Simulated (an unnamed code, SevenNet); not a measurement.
# How well does each level of theory give the elastic constant C11 of zinc-blende AlSb?

Reference value: 87.7 GPa (measured, temperature not stated, no zero-point or thermal correction; as tabulated in Oses et al. (2018), arXiv:1811.08464).

What do SevenNet-0, LDA, PBE, PBEsol, PBE-D3(BJ), r²SCAN, HSE06, LC-ωPBE, PBE0, r²SCAN0, r²SCANh, Hartree–Fock give, and how far is each from the reference?


```
level (code)           value (GPa)  cell (Å³/atom)  difference (%)
---------------------  -----------  --------------  --------------
SevenNet-0                    69.1           30.23             -21
LDA (unnamed code)                  84.3           28.47            -3.9
PBE (unnamed code)                  76.6           30.15           -12.7
PBEsol (unnamed code)               80.6           29.18            -8.1
PBE-D3(BJ) (unnamed code)           81.2           29.06            -7.4
r²SCAN (unnamed code)               86.1           29.46            -1.8
HSE06 (unnamed code)                87.2           29.35            -0.6
LC-ωPBE (unnamed code)               105           28.18           +19.7
PBE0 (unnamed code)                 88.3           29.30            +0.7
r²SCAN0 (unnamed code)              93.1           28.98            +6.2
r²SCANh (unnamed code)              89.0           29.27            +1.5
Hartree–Fock (unnamed code)          101           30.44           +15.2
```

The reference's temperature isn't stated, so close values are not ranked against it.

The reference isn't brought to a static lattice, while the calculations are for one, so the differences are not the levels' errors alone. A static lattice is as a rule stiffer than a warm one, by over a tenth in soft solids.  PBE-D3(BJ): the dispersion coefficients are held fixed in the derivatives. Each level is taken at its own relaxed cell. Cutoffs and k meshes differ between the levels. The unnamed code's density-functional and Hartree–Fock values are scalar-relativistic unless marked +SOC, with PAW data made under PBE.

Machine-learned potentials (SevenNet-0) are trained on DFT data: a solid inside that data is no test of them.

Differences are worked out from the printed values.

The unnamed code is an electronic-structure program.
